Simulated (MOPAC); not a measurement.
Job for MOPAC: PM6 on OH, 2S+1 = 2, a point of a bond scan (R = 3.907 Å).

```
PM6 1SCF PRECISE CHARGE=0 UHF MS=0.5 THREADS=1
HO

O     -0.00000000 1    -0.00000000 1    -0.10853160 1
H      0.00000000 1     0.00000000 1     3.79860608 1
```

Output:

```
*******************************************************************************
 **                                                                           **
 **                              MOPAC v23.2.5                                **
 **                                                                           **
 *******************************************************************************
 ** MOPAC's Digital Object Identifier: https://doi.org/10.5281/zenodo.6511958 **
 **                                                                           **
 ** Please cite the open-source release paper for use of this MOPAC version:  **
 ** J. E. Moussa and J. J. P. Stewart (2026)                                  **
 ** MOPAC: An open-source semiempirical molecular orbital program             **
 ** J. Open Source Softw., 11(119), 8025, https://doi.org/10.21105/joss.08025 **
 *******************************************************************************

                              PM6 CALCULATION RESULTS

 *******************************************************************************
 *  PM6        - The PM6 Hamiltonian to be used
 *  UHF        - UNRESTRICTED HARTREE-FOCK CALCULATION
 *
 *
 *
 *                 CHARGE ON SYSTEM = 0
 *
 *
 *
 *  MS=        - IN MECI, MAGNETIC COMPONENT OF SPIN =  0.5
 *  PRECISE    - TIGHTER CRITERIA TO BE USED
 *  1SCF       - DO 1 SCF AND THEN STOP
 *  THREADS=1  - MULTI-THREADING NOT USED
 *  T=         - A TIME OF 172800.0 SECONDS REQUESTED
 *  DUMP=N     - RESTART FILE WRITTEN EVERY 7200.0 SECONDS REQUESTED
 *******************************************************************************
PM6 1SCF PRECISE CHARGE=0 UHF MS=0.5 THREADS=1
 HO

   ATOM   CHEMICAL          X               Y               Z
  NUMBER   SYMBOL      (ANGSTROMS)     (ANGSTROMS)     (ANGSTROMS)

     1       O         -0.00000000  *  -0.00000000  *  -0.10853160  *
     2       H          0.00000000  *   0.00000000  *   3.79860608  *



          CARTESIAN COORDINATES

    NO.       ATOM           X           Y           Z

     1         O         -0.0000     -0.0000     -0.1085
     2         H          0.0000      0.0000      3.7986

 General Reference for PM6:
 "Optimization of Parameters for Semiempirical Methods V: Modification of NDDO Approximations
 and Application to 70 Elements", J. J. P. Stewart, J. Mol. Mod., 13, 1173-1213 (2007)
 URL: https://link.springer.com/article/10.1007/s00894-007-0233-4

           Empirical Formula: H O  =     2 atoms



      MOLECULAR POINT GROUP   :   C*v


          UHF CALCULATION, NO. OF ALPHA ELECTRONS =    4
                           NO. OF BETA  ELECTRONS =    3

 -------------------------------------------------------------------------------
 PM6 1SCF PRECISE CHARGE=0 UHF MS=0.5 THREADS=1
 HO



     1SCF WAS SPECIFIED, SO BFGS WAS NOT USED
     SCF FIELD WAS ACHIEVED


                              PM6 CALCULATION
                                                       MOPAC v23.2.5 Linux




          FINAL HEAT OF FORMATION =        149.54055 KCAL/MOL =     625.67764 KJ/MOL


          COSMO AREA              =         59.84 SQUARE ANGSTROMS
          COSMO VOLUME            =         33.67 CUBIC ANGSTROMS

          IONIZATION POTENTIAL    =         11.215795 EV
          ALPHA SOMO LUMO (EV)    =        -11.216 -2.526
          BETA  SOMO LUMO (EV)    =        -11.216 -2.526
          NO. OF ALPHA ELECTRONS  =          4
          NO. OF BETA  ELECTRONS  =          3
          MOLECULAR WEIGHT        =         17.0073         POINT GROUP:  C*v

          MOLECULAR DIMENSIONS (Angstroms)

            Atom       Atom       Distance
            H     2    O     1     3.90714
            H     2    O     1     0.00000
            O     1    H     2     0.00000


          SCF CALCULATIONS        =          1





   ATOM   CHEMICAL          X               Y               Z
  NUMBER   SYMBOL      (ANGSTROMS)     (ANGSTROMS)     (ANGSTROMS)

     1       O         -0.00000000  *  -0.00000000  *  -0.10853160  *
     2       H          0.00000000  *   0.00000000  *   3.79860608  *

                             CARTESIAN COORDINATES

   1    O       -0.000000000    -0.000000000    -0.108531600
   2    H        0.000000000     0.000000000     3.798606080


           Empirical Formula: H O  =     2 atoms



      MOLECULAR POINT GROUP   :   C*v


          ALPHA EIGENVALUES
 -27.16654 -14.50126 -11.26610 -11.21582  -2.52579


           BETA EIGENVALUES
 -27.16646 -14.50120 -11.21579  -2.52575   3.18250


              NET ATOMIC CHARGES AND DIPOLE CONTRIBUTIONS

  ATOM NO.   TYPE          CHARGE      No. of ELECS.   s-Pop       p-Pop
    1          O          -0.000013        6.0000     2.00000     4.00001
    2          H           0.000013        1.0000     0.99999
 DIPOLE           X         Y         Z       TOTAL
 POINT-CHG.     0.000     0.000     0.000     0.000
 HYBRID        -0.000     0.000     0.000     0.000
 SUM           -0.000     0.000     0.000     0.000


          ATOMIC ORBITAL ELECTRON POPULATIONS

     Atom    s        px        py        pz
    1  O   2.00000   2.00000   1.00000   1.00001
    2  H   0.99999


                    (SZ)    =    0.500000
                    (S**2)  =    1.749972


          ATOMIC ORBITAL SPIN POPULATIONS

    Atom   Total    s     px     py     pz
         Atomic
    1  O  0.0000  0.000  0.000  1.000 -1.000
    2  H  1.0000  1.000

 **********************
 *                    *
 * JOB ENDED NORMALLY *
 *                    *
 **********************




 == MOPAC DONE ==
```

The run finished. Its determinant has ⟨S²⟩ = 1.75, a mixture of spin states.

Cost: about 0.020 core-seconds (a rough figure).
